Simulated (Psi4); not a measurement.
# SiH2Cl2 (dichlorosilane (DCS)): BLYP/6-311+G(d,p)

Aim: the vertical electron affinity of SiH2Cl2 (dichlorosilane (DCS)) at BLYP/6-311+G**, from 2 runs. 

Program for the calculation: Psi4 1.11.

1 further run of the same task is left out (set aside as unsound or not needed).

**The experiment to reproduce.**

From NIST CCCBDB, for the gas: dipole moment 1.13 D.

The runs below are set against these values where they give the same quantity.

## (1) The structure to begin with

The species is SiH2Cl2 (5 atoms), meant as a singlet with charge 0. As SMILES, `Cl[SiH2]Cl`. Geometry: relaxed at PBE0-D4/def2-TZVP.

Bond lengths: Cl1–Si2 2.040 Å, Si2–Cl3 2.040 Å, Si2–H4 1.476 Å, Si2–H5 1.476 Å. Angles: Cl1–Si2–Cl3 110.1°, Cl1–Si2–H4 108.5°, Cl1–Si2–H5 108.5°, Cl3–Si2–H4 108.5°, Cl3–Si2–H5 108.5°, H4–Si2–H5 112.7°.

## (2) The energy at BLYP/6-311+G(d,p)

The input, input.dat:

```
memory 1600 MB

molecule {
  0 1
  Cl    -1.036100    -0.393400     1.609300
  Si     0.136800    -0.071700    -0.028900
  Cl    -0.799200     1.196800    -1.324000
  H      0.352000    -1.362200    -0.711200
  H      1.396500     0.556600     0.413400
  symmetry c1
}

set {
  basis                6-311+G**
  puream               true
  e_convergence        1e-09
  d_convergence        1e-08
  scf_type             pk
  dft_radial_points    99
  dft_spherical_points 590
}

e_tot, wfn = energy('blyp', return_wfn=True)
print_variables()
```

The run is started by

```sh
$ psi4 -n 1 input.dat output.dat
```

output.dat:

```text
[...]
  Running in c1 symmetry.
[...]
  Nuclear repulsion =  191.963420987880852
[...]
  Multiplicity = 1
[...]
  Nalpha       = 25
  Nbeta        = 25
[...]
    Number of basis functions: 102
[...]
   @RKS iter   1: -1211.10437674917966   -3.13136e-02   4.99293e-03 ADIIS/DIIS
[...]
   @RKS iter  10: -1211.20029111797157   -9.09495e-13   2.70741e-09 DIIS
[...]
    Orbital Energies [Eh]
    ---------------------
    Doubly Occupied:
       1A   -100.762103     2A   -100.762098     3A    -65.524838
       4A     -9.191940     5A     -9.191929     6A     -7.023871
       7A     -7.023865     8A     -7.016809     9A     -7.016802
      10A     -7.016377    11A     -7.016370    12A     -5.125092
      13A     -3.545166    14A     -3.542896    15A     -3.539687
      16A     -0.782570    17A     -0.758589    18A     -0.503863
      19A     -0.379522    20A     -0.374009    21A     -0.371467
      22A     -0.307302    23A     -0.300520    24A     -0.292237
      25A     -0.283507
[...]
  @RKS Final Energy: -1211.20029111797157
   => Energetics <=
    Nuclear Repulsion Energy =            191.9634209878808520
    One-Electron Energy =               -2055.3635882190446864
    Two-Electron Energy =                 730.3747978415259468
    DFT Exchange-Correlation Energy =     -78.1749217283337146
    Empirical Dispersion Energy =           0.0000000000000000
    VV10 Nonlocal Energy =                  0.0000000000000000
    Total Energy =                      -1211.2002911179715738
[...]
 Multipole Moments:
 ------------------------------------------------------------------------------------
     Multipole            Electronic (a.u.)      Nuclear  (a.u.)        Total (a.u.)
 ------------------------------------------------------------------------------------
 L = 1.  Multiply by 2.5417464519 to convert [e a0] to [Debye]
 Dipole X            :         -2.8428008            3.3608640            0.5180631
 Dipole Y            :          1.2763932           -1.5089095           -0.2325163
 Dipole Z            :          0.4624636           -0.5468273           -0.0843637
 Magnitude           :                                                    0.5740823
[...]
```

Wall time 10 s (1 thread of Intel Xeon Platinum 8375C at 2.90GHz (Ice Lake), shared host); peak memory 0.72 GiB.

## (3) The doublet anion: energy and gradient at UBLYP/6-311+G(d,p)

The input, job.json:

```json
{
 "schema_name": "qcschema_input",
 "schema_version": 1,
 "molecule": {
  "schema_name": "qcschema_molecule",
  "schema_version": 2,
  "symbols": ["Cl", "Si", "Cl", "H", "H"],
  "geometry": [-1.95794524, -0.74341826, 3.04113625, 0.25851453, -0.13549336, -0.05461309, -1.51026912, 2.26162423, -2.50199739, 0.6651836, -2.57418493, -1.34397322, 2.63900253, 1.05182156, 0.78121278],
  "molecular_charge": -1,
  "molecular_multiplicity": 2,
  "fix_symmetry": "c1",
  "fix_com": true,
  "fix_orientation": true
 },
 "driver": "gradient",
 "model": {
  "method": "blyp",
  "basis": "6-311+G**"
 },
 "keywords": {
  "reference": "uks",
  "puream": true,
  "e_convergence": 1e-09,
  "d_convergence": 1e-08,
  "scf_type": "pk",
  "dft_radial_points": 99,
  "dft_spherical_points": 590,
  "maxiter": 100,
  "scf_properties": ["MAYER_INDICES", "WIBERG_LOWDIN_INDICES", "DIPOLE"]
 }
}
```

The run is started by

```sh
$ psi4 --qcschema job.json -n 1 --memory 1600MB
```

stdout:

```text
[...]
  Running in c1 symmetry.
[...]
  Nuclear repulsion =  191.963421061022473
[...]
  Multiplicity = 2
[...]
  Nalpha       = 26
  Nbeta        = 25
[...]
    Number of basis functions: 102
[...]
   @UKS iter   1: -1210.91287967698509    1.60183e-01   6.64884e-03 ADIIS/DIIS
[...]
   @UKS iter  17: -1211.16829031609791   -2.97860e-11   4.07291e-09 DIIS
[...]
   @S^2 Observed:                7.503672681E-01
[...]
    Orbital Energies [Eh]
    ---------------------
    Alpha Occupied:
       1A   -100.595548     2A   -100.595516     3A    -65.342496
       4A     -9.026149     5A     -9.026115     6A     -6.857619
       7A     -6.857586     8A     -6.851143     9A     -6.851110
      10A     -6.850935    11A     -6.850902    12A     -4.944159
      13A     -3.364931    14A     -3.361888    15A     -3.358413
      16A     -0.618368    17A     -0.595514    18A     -0.337627
      19A     -0.216894    20A     -0.209157    21A     -0.206929
      22A     -0.147260    23A     -0.141273    24A     -0.132810
      25A     -0.121572    26A      0.094007
    Alpha Virtual:
[...]
  @UKS Final Energy: -1211.16829031609791
   => Energetics <=
    Nuclear Repulsion Energy =            191.9634210610224727
    One-Electron Energy =               -2063.7078318977046365
    Two-Electron Energy =                 738.8962462740269075
    DFT Exchange-Correlation Energy =     -78.3201257534426389
    Empirical Dispersion Energy =           0.0000000000000000
    VV10 Nonlocal Energy =                  0.0000000000000000
    Total Energy =                      -1211.1682903160979095
[...]
 Multipole Moments:
 ------------------------------------------------------------------------------------
     Multipole            Electronic (a.u.)      Nuclear  (a.u.)        Total (a.u.)
 ------------------------------------------------------------------------------------
 L = 1.  Multiply by 2.5417464519 to convert [e a0] to [Debye]
 Dipole X            :         52.4560756          -52.0362546            0.4198210
 Dipole Y            :        -22.5586486           22.3902311           -0.1684176
 Dipole Z            :         -7.8948300            7.8380169           -0.0568131
 Magnitude           :                                                    0.4558968
[...]
  -Total Gradient:
     Atom            X                  Y                   Z
    ------   -----------------  -----------------  -----------------
       1        0.022191202559     0.011131906020    -0.039602753560
       2       -0.027966682508     0.012562074029     0.004539642079
       3        0.016302759641    -0.028418093455     0.033347161035
       4       -0.004083091871     0.004537156842     0.002132094032
       5       -0.006449970237     0.000189553598    -0.000415204145
[...]
```

The result, in JSON:

```text
{
 "driver": "gradient",
 "model": {
  "method": "blyp",
  "basis": "6-311+G**"
 },
 "success": true,
 "return_result": [0.02219120255871139, 0.011131906020145025, -0.03960275355981435, -0.027966682507644905, 0.012562074028539417, 0.004539642079045838, 0.016302759641087072, -0.028418093455461327, 0.03334716103485691, -0.004083091871368089, 0.004537156841701112, 0.002132094031765397, -0.006449970237010008, 0.0001895535982220642, -0.00041520414547669554],
 "properties": {
  "calcinfo_nbasis": 102,
  "calcinfo_nmo": 102,
  "calcinfo_nalpha": 26,
  "calcinfo_nbeta": 25,
  "calcinfo_natom": 5,
  "nuclear_repulsion_energy": 191.96342106102247,
  "return_energy": -1211.168290316098,
  "return_gradient": [0.02219120255871139, 0.011131906020145025, -0.03960275355981435, -0.027966682507644905, 0.012562074028539417, 0.004539642079045838, 0.016302759641087072, -0.028418093455461327, 0.03334716103485691, -0.004083091871368089, 0.004537156841701112, 0.002132094031765397, -0.006449970237010008, 0.0001895535982220642, -0.00041520414547669554],
  "scf_one_electron_energy": -2063.7078318977046,
  "scf_two_electron_energy": 738.8962462740269,
  "scf_xc_energy": -78.32012575344264,
  "scf_dipole_moment": [0.41982100322422156, -0.16841756787356488, -0.056813123274420896],
  "scf_total_energy": -1211.168290316098,
  "scf_total_gradient": [0.02219120255871139, 0.011131906020145025, -0.03960275355981435, -0.027966682507644905, 0.012562074028539417, 0.004539642079045838, 0.016302759641087072, -0.028418093455461327, 0.03334716103485691, -0.004083091871368089, 0.004537156841701112, 0.002132094031765397, -0.006449970237010008, 0.0001895535982220642, -0.00041520414547669554],
  "scf_iterations": 17
 }
}
```

Run time: 28 s. Hardware: 1 thread of Intel Xeon Platinum 8375C at 2.90GHz (Ice Lake), shared host; peak memory 0.73 GiB.

## (4) Outcome

At BLYP/6-311+G**:

| quantity | value |
| --- | --- |
| singlet SiH2Cl2: total energy | -1211.20029 Eh |
| singlet SiH2Cl2: dipole moment | 1.46 D |
| singlet SiH2Cl2: HOMO energy | -7.71 eV |
| singlet SiH2Cl2: LUMO energy | -1.10 eV |
| singlet SiH2Cl2: HOMO–LUMO gap | 6.62 eV |
| doublet anion: total energy | -1211.16829 Eh |
| doublet anion: HOMO energy (highest over α and β) | 2.56 eV |
| doublet anion: LUMO energy (lowest over α and β) | 2.80 eV |
| doublet anion: ⟨S²⟩ | 0.750 |
| doublet anion: largest force on an atom | 2.404 eV/Å |
| vertical electron affinity (to the doublet anion) | -0.871 eV |

The anion lies 0.87 eV (20.1 kcal/mol) above the neutral: the electron isn't bound at this level, and such a value depends on the basis. At BLYP/6-311+G**: The measured dipole moment is 1.13 D (NIST CCCBDB); the computed value is 0.33 D (29 %) too high. The HOMO (doublet anion) lies at positive energy, 2.56 eV, as semi-local functionals often give for anions; only total energies tell whether the electron is bound.
